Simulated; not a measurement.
Results of r²SCAN-D4 (PAW) for zinc-blende AgI (metastable phase).

Run with plane-wave cutoff 560 eV, 10×10×10 k mesh, Fermi–Dirac smearing 0.01 eV, no spin polarisation, scalar-relativistic PAW data made under PBE.

Equation-of-state points:

```
V (Å³/atom)  E − E_lowest (meV/atom)  P (GPa)
-----------  -----------------------  -------
32.834                         13.78    2.253
33.533                          5.84    1.404
34.231                          1.39    0.655
34.930                          0.00   -0.005
35.629                          1.32   -0.587
36.327                          5.02   -1.100
37.026                         10.82   -1.553
```

Problem. Estimate the bulk modulus from the pressures at 34.231 and 35.629 Å³/atom, and compare it with a fit to all energies.

Solution. B = −V dP/dV. Between V = 34.231 and 35.629 Å³/atom, dP/dV = (-0.587 − (0.655))/(35.629 − 34.231) = -0.888 GPa per Å³/atom; at the midpoint 34.930 Å³/atom this gives B ≈ 31.0 GPa. The third-order Birch–Murnaghan fit gives V0 = 34.925 Å³/atom, B0 = 31.0 GPa, B′ = 5.3, which lies within 1 % of that estimate.

Measured, for comparison: equilibrium volume per atom 34.31 Å³/atom (temperature not stated, no zero-point or thermal correction; as tabulated in Jana et al. (2018), arXiv:1803.03840). Computed (rounded) less measured: equilibrium volume per atom +1.8 %.

Spin–orbit coupling is not included.

The computed numbers hold no vibrational or temperature effects.

Cost on a shared machine: about 2.8 core-minutes (a rough figure).

The program is an electronic-structure code.
